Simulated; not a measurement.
**CH₂+ (doublet): one geometry, many settings at scale of all distances = 2.361**

Aim: run CH₂+ (doublet) at one geometry under a spread of methods and options, and see what each costs and gives.

Method: the settings change from run to run; program: unnamed code, Gaussian basis.

12 further runs of the same task are left out: 9 that didn't finish, 3 set aside as unsound or not needed.

### Step 1. The system

The geometry derives from a PBE0/def2-TZVP stationary point (not a proven minimum). All distances are scaled together.

3 atoms, charge 1, spin multiplicity 2.

Atoms are counted from 1 here; the program's logs count them from 0.

No contacts short enough for the rule that draws bonds.

### Step 2. CCSD/STO-3G

in.yaml

```yaml
crystal:
  periodic: [false, false, false]
  atoms:
    - {symbol: C, position_ang: [0.000000, 0.000000, 0.000000]}
    - {symbol: H, position_ang: [0.000000, 0.000000, -2.581841]}
    - {symbol: H, position_ang: [0.000000, 0.000000, 2.581841]}
basis:
  gaussian: {orbitals: STO-3G}
total_charge: 1
magnetization: {spin_polarized: true, initial_magnetization: 1}
hamiltonian: {xc: {name: B3LYP}}
correlation: {method: ccsd, electrons: valence}
scf: {lower_state_search: off}
output: {forces: true}
```

On the command line:

```bash
$ dft run in.yaml --threads 1 --pin off --events-out ev --progress --plain --max-ram 2393MiB
```

What it wrote:

```text
Functional definition: B3LYP
  name "B3LYP"
  cite "Stephens, Devlin, Chabalowski & Frisch, J. Phys. Chem. 98, 11623 (1994) doi:10.1021/j100096a001"
  cite "Becke, Phys. Rev. A 38, 3098 (1988) doi:10.1103/PhysRevA.38.3098"
  cite "Lee, Yang & Parr, Phys. Rev. B 37, 785 (1988) doi:10.1103/PhysRevB.37.785"
  cite "Vosko, Wilk & Nusair, Can. J. Phys. 58, 1200 (1980) doi:10.1139/p80-159"
  parameter a0 = 0.2
  parameter ax = 0.72
  parameter ac = 0.81
  exchange = (1 - a0 - ax)*slater_x + ax*b88_x + a0*exact_x
  correlation = (1 - ac)*vwn_rpa_c + ac*lyp_c
these checks for a lower state are left out or cut short: starts, cluster_reference, orbital_swaps, neighbouring_geometries, increment
84 factors; integrals over basis functions are off by at most 4.1e-6 eV
mean field evaluation 1: about -1023.1445 eV, gradient 1.8e1 eV
mean field evaluation 2: about -1023.1384 eV, gradient 1.8e1 eV
mean field evaluation 4: about -1019.2551 eV, gradient 1.4e1 eV
mean field evaluation 8: about -1031.7904 eV, gradient 5.1e0 eV
mean field evaluation 16: about -1034.1128 eV, gradient 8.2e-4 eV
mean field -1034.11283769 eV, -38.0029458381 hartree, gradient 3.2e-6 eV, S^2 1.652763; 0 other end points of the search recorded, 0 dependent functions left out
1 core orbitals not correlated: weight in the atoms' cores, before any rotation towards them, 1.000 or more for the frozen orbitals, at most 0.000 for the correlated occupied ones
reference -1027.88451412 eV, -37.7740591687 hartree; 3, 2 occupied and 3, 4 virtual orbitals, 84 factors
second order -0.60495679 eV of doubles, -0.69238600 eV of singles
cycle   1  -1.37705305 eV  change   -4.7e-1 eV  update   1.0e-1
cycle   2  -1.63728120 eV  change   -2.6e-1 eV  update   6.1e-2
cycle   3  -2.06800866 eV  change   -4.3e-1 eV  update   4.1e-2
cycle   4  -2.12361566 eV  change   -5.6e-2 eV  update   1.1e-2
cycle   5  -2.12224769 eV  change    1.4e-3 eV  update   5.2e-3
cycle   6  -2.11394301 eV  change    8.3e-3 eV  update   1.4e-3
cycle   7  -2.11550370 eV  change   -1.6e-3 eV  update   1.0e-3
cycle   8  -2.11862815 eV  change   -3.1e-3 eV  update   7.3e-4
cycle   9  -2.11686707 eV  change    1.8e-3 eV  update   6.2e-4
cycle  10  -2.11826652 eV  change   -1.4e-3 eV  update   5.8e-4
cycle  11  -2.11705399 eV  change    1.2e-3 eV  update   5.8e-4
cycle  12  -2.11750552 eV  change   -4.5e-4 eV  update   5.6e-4
cycle  13  -2.11759357 eV  change   -8.8e-5 eV  update   5.3e-4
cycle  14  -2.11806686 eV  change   -4.7e-4 eV  update   5.3e-4
cycle  15  -2.11935721 eV  change   -1.3e-3 eV  update   4.2e-4
cycle  16  -2.11979772 eV  change   -4.4e-4 eV  update   3.0e-4
cycle  17  -2.12047226 eV  change   -6.7e-4 eV  update   2.2e-4
cycle  18  -2.12058047 eV  change   -1.1e-4 eV  update   7.4e-5
cycle  19  -2.12064233 eV  change   -6.2e-5 eV  update   5.7e-5
cycle  20  -2.12066437 eV  change   -2.2e-5 eV  update   4.4e-5
cycle  21  -2.12064753 eV  change    1.7e-5 eV  update   3.1e-5
cycle  22  -2.12065527 eV  change   -7.7e-6 eV  update   2.9e-5
cycle  23  -2.12066468 eV  change   -9.4e-6 eV  update   2.7e-5
cycle  24  -2.12066452 eV  change    1.6e-7 eV  update   2.7e-5
cycle  25  -2.12066941 eV  change   -4.9e-6 eV  update   2.7e-5
cycle  26  -2.12069558 eV  change   -2.6e-5 eV  update   2.6e-5
cycle  27  -2.12070486 eV  change   -9.3e-6 eV  update   2.4e-5
cycle  28  -2.12069364 eV  change    1.1e-5 eV  update   2.3e-5
cycle  29  -2.12068006 eV  change    1.4e-5 eV  update   2.2e-5
cycle  30  -2.12068441 eV  change   -4.4e-6 eV  update   2.1e-5
cycle  31  -2.12068731 eV  change   -2.9e-6 eV  update   2.0e-5
cycle  32  -2.12064138 eV  change    4.6e-5 eV  update   1.7e-5
cycle  33  -2.12059780 eV  change    4.4e-5 eV  update   1.5e-5
cycle  34  -2.12057853 eV  change    1.9e-5 eV  update   1.2e-5
cycle  35  -2.12056544 eV  change    1.3e-5 eV  update   9.0e-6
cycle  36  -2.12055131 eV  change    1.4e-5 eV  update   5.1e-6
cycle  37  -2.12054602 eV  change    5.3e-6 eV  update   3.8e-6
cycle  38  -2.12055062 eV  change   -4.6e-6 eV  update   3.0e-6
cycle  39  -2.12055323 eV  change   -2.6e-6 eV  update   2.1e-6
cycle  40  -2.12055211 eV  change    1.1e-6 eV  update   1.4e-6
cycle  41  -2.12055253 eV  change   -4.2e-7 eV  update   1.0e-6
cycle  42  -2.12055371 eV  change   -1.2e-6 eV  update   7.0e-7
cycle  43  -2.12055358 eV  change    1.3e-7 eV  update   4.9e-7
cycle  44  -2.12055300 eV  change    5.8e-7 eV  update   4.2e-7
cycle  45  -2.12055281 eV  change    1.9e-7 eV  update   3.6e-7
cycle  46  -2.12055297 eV  change   -1.5e-7 eV  update   3.2e-7
cycle  47  -2.12055299 eV  change   -2.0e-8 eV  update   3.0e-7
cycle  48  -2.12055252 eV  change    4.7e-7 eV  update   2.7e-7
cycle  49  -2.12055188 eV  change    6.4e-7 eV  update   2.4e-7
cycle  50  -2.12055131 eV  change    5.7e-7 eV  update   1.8e-7
cycle  51  -2.12055121 eV  change    9.5e-8 eV  update   1.1e-7
WARN: these amplitudes may be one of several solutions (largest doubles amplitude 0.15, level shift 5.46 eV)
the calculation of the forces begins
WARN: the results are in doubt because the forces break the atoms' symmetry
Total energy: -1030.00506533 eV, -37.8519879885 hartree
Atom 0 at     0.000000     0.000000     0.000000 Å, force     0.000000     0.000000     0.088553 eV/Å
Atom 1 at     0.000000     0.000000    -2.581841 Å, force    -0.000000    -0.000000     0.292467 eV/Å
Atom 2 at     0.000000     0.000000     2.581841 Å, force     0.000000     0.000000    -0.381020 eV/Å
Dipole moment:     0.000000     0.000000     0.018022 e Å
In doubt: the forces break the atoms' symmetry
Checks for a lower state left out: starts, cluster_reference, orbital_swaps, neighbouring_geometries, increment
```

Wall time 0.99 s (1 thread of Arm Neoverse N1, shared host).

From the report: ⟨S²⟩ of the determinant 1.653 (pure doublet: 0.75); correlation -2.1206 eV; T1 0.135; largest double amplitude 0.15. The determinant is far from a pure spin state, so its energy mixes those of several spin states (harmless only where they are near-degenerate, as at dissociation). The orbitals are Kohn-Sham ones, so correlation energy and T1 don't compare with those on Hartree-Fock orbitals. Mind the lines of doubt at the end of the log.

### Step 3. MP2 on UHF/aug-cc-pVDZ

in.yaml

```yaml
crystal:
  periodic: [false, false, false]
  atoms:
    - {symbol: C, position_ang: [0.000000, 0.000000, 0.000000]}
    - {symbol: H, position_ang: [0.000000, 0.000000, -2.581841]}
    - {symbol: H, position_ang: [0.000000, 0.000000, 2.581841]}
basis:
  gaussian: {orbitals: aug-cc-pVDZ}
total_charge: 1
magnetization: {spin_polarized: true, initial_magnetization: 1}
correlation: {method: mp2, electrons: valence}
accuracy: high
```

Same command.

What it wrote:

```text
Functional definition: HF
  name "HF"
  cite "Fock, Z. Phys. 61, 126 (1930) doi:10.1007/BF01340294"
  parent pbe
  exchange = exact_x
  correlation = 0
731 factors; integrals over basis functions are off by at most 2.4e-9 eV
mean field evaluation 1: about -1036.1543 eV, gradient 1.5e1 eV
mean field evaluation 2: about -1036.1554 eV, gradient 1.5e1 eV
mean field evaluation 4: about -1038.7320 eV, gradient 2.1e0 eV
mean field evaluation 8: about -1038.7291 eV, gradient 1.3e-1 eV
mean field evaluation 16: about -1041.4306 eV, gradient 6.7e0 eV
mean field evaluation 32: about -1042.2896 eV, gradient 2.6e-1 eV
mean field evaluation 64: about -1042.2040 eV, gradient 2.0e-3 eV
mean field evaluation 96: about -1039.8671 eV, gradient 1.6e0 eV
mean field evaluation 128: about -1042.2040 eV, gradient 3.2e-8 eV
mean field evaluation 160: about -1042.2797 eV, gradient 9.7e-1 eV
mean field evaluation 192: about -1038.8279 eV, gradient 7.3e-1 eV
mean field evaluation 224: about -1038.7401 eV, gradient 5.2e-1 eV
mean field -1042.29428540 eV, -38.3036084960 hartree, gradient 8.3e-8 eV, S^2 1.762156; 20 other end points of the search recorded, 0 dependent functions left out
1 core orbitals not correlated: weight in the atoms' cores, before any rotation towards them, 1.000 or more for the frozen orbitals, at most 0.000 for the correlated occupied ones
reference -1042.29428540 eV, -38.3036084960 hartree; 3, 2 occupied and 37, 38 virtual orbitals, 731 factors
second order -1.24082231 eV of doubles, -0.00000000 eV of singles
Total energy: -1043.53510771 eV, -38.3492078749 hartree
```

It took 1.8 s on 1 thread of Arm Neoverse N1, shared host.

From the report: ⟨S²⟩ of the determinant 1.762 (pure doublet: 0.75). The determinant is far from a pure spin state, so its energy mixes those of several spin states (harmless only where they are near-degenerate, as at dissociation).

### Step 4. CASSCF(3,3)/6-31G

in.yaml

```yaml
crystal:
  periodic: [false, false, false]
  atoms:
    - {symbol: C, position_ang: [0.000000, 0.000000, 0.000000]}
    - {symbol: H, position_ang: [0.000000, 0.000000, -2.581841]}
    - {symbol: H, position_ang: [0.000000, 0.000000, 2.581841]}
basis:
  gaussian: {orbitals: 6-31G}
total_charge: 1
magnetization: {spin_polarized: false, initial_magnetization: 1}
correlation: {active_space: {window: {electrons: 3, orbitals: 3}, states: [{multiplicity: 2, weights: [1, 1, 1, 0.5]}, {multiplicity: 4, weights: [1]}]}}
scf: {lower_state_search: light}
```

Launched as before.

What it wrote:

```text
Functional definition: HF
  name "HF"
  cite "Fock, Z. Phys. 61, 126 (1930) doi:10.1007/BF01340294"
  parent pbe
  exchange = exact_x
  correlation = 0
278 factors; integrals over basis functions are off by at most 1.8e-7 eV
mean field evaluation 1: about -1036.1963 eV, gradient 1.8e1 eV
mean field evaluation 2: about -1036.1975 eV, gradient 1.8e1 eV
mean field evaluation 4: about -1037.2165 eV, gradient 1.3e1 eV
mean field evaluation 8: about -1038.5615 eV, gradient 1.3e-1 eV
mean field evaluation 16: about -1038.5611 eV, gradient 8.2e-7 eV
mean field evaluation 32: about -1038.3505 eV, gradient 5.5e-4 eV
mean field evaluation 64: about -1036.2683 eV, gradient 1.5e0 eV
mean field evaluation 96: about -1038.6283 eV, gradient 8.4e0 eV
mean field evaluation 128: about -1038.3524 eV, gradient 1.8e-1 eV
mean field -1039.21963652 eV, -38.1906172339 hartree, gradient 8.3e-6 eV, S^2 0.750000; 12 other end points of the search recorded, 0 dependent functions left out
reference -1039.21963652 eV, -38.1906172339 hartree; 4, 3 occupied and 9, 10 virtual orbitals, 278 factors
state -1041.71164522 eV, -38.2821968642 hartree
state -1041.57087953 eV, -38.2770238207 hartree
state -1035.72094031 eV, -38.0620425197 hartree
state -1035.53923058 eV, -38.0553648100 hartree
state -1041.71148287 eV, -38.2821908980 hartree
Total energy: -1039.66323627 eV, -38.2069192239 hartree
```

It took 0.48 s on 1 thread of Arm Neoverse N1, shared host.

From the report: 9 determinants; active occupations (of the averaged states) 1.33, 0.93, 0.74.

### Step 5. CISDT/STO-3G

in.yaml

```yaml
crystal:
  periodic: [false, false, false]
  atoms:
    - {symbol: C, position_ang: [0.000000, 0.000000, 0.000000]}
    - {symbol: H, position_ang: [0.000000, 0.000000, -2.581841]}
    - {symbol: H, position_ang: [0.000000, 0.000000, 2.581841]}
basis:
  gaussian: {orbitals: STO-3G}
total_charge: 1
magnetization: {spin_polarized: false, initial_magnetization: 1}
hamiltonian: {pseudopotentials: {relativity: none}}
correlation: {active_space: {ras: {orbitals: [2, 1, 3], electrons: 5, max_holes: 3, max_particles: 3}, fixed_orbitals: true}}
scf: {lower_state_search: off}
```

Same command.

What it wrote:

```text
Functional definition: HF
  name "HF"
  cite "Fock, Z. Phys. 61, 126 (1930) doi:10.1007/BF01340294"
  parent pbe
  exchange = exact_x
  correlation = 0
these checks for a lower state are left out or cut short: stability, starts, cluster_reference, orbital_swaps, neighbouring_geometries, increment
84 factors; integrals over basis functions are off by at most 4.1e-6 eV
mean field evaluation 1: about -1021.9716 eV, gradient 1.2e1 eV
mean field evaluation 2: about -1021.9665 eV, gradient 1.2e1 eV
mean field evaluation 4: about -1021.8555 eV, gradient 1.6e1 eV
mean field evaluation 8: about -1023.3766 eV, gradient 1.6e0 eV
mean field evaluation 16: about -1023.4035 eV, gradient 2.8e-6 eV
mean field -1023.40352688 eV, -37.6093859249 hartree, gradient 2.8e-6 eV, S^2 0.750000; 0 other end points of the search recorded, 0 dependent functions left out
reference -1023.40352688 eV, -37.6093859249 hartree; 4, 3 occupied and 3, 4 virtual orbitals, 84 factors
state -1029.83548918 eV, -37.8457561799 hartree
Total energy: -1029.83548918 eV, -37.8457561799 hartree
Checks for a lower state left out: stability, starts, cluster_reference, orbital_swaps, neighbouring_geometries, increment
```

Wall time 0.06 s (1 thread of Arm Neoverse N1, shared host).

From the report: 33 determinants.

(Part 1 of 2 ends here.)
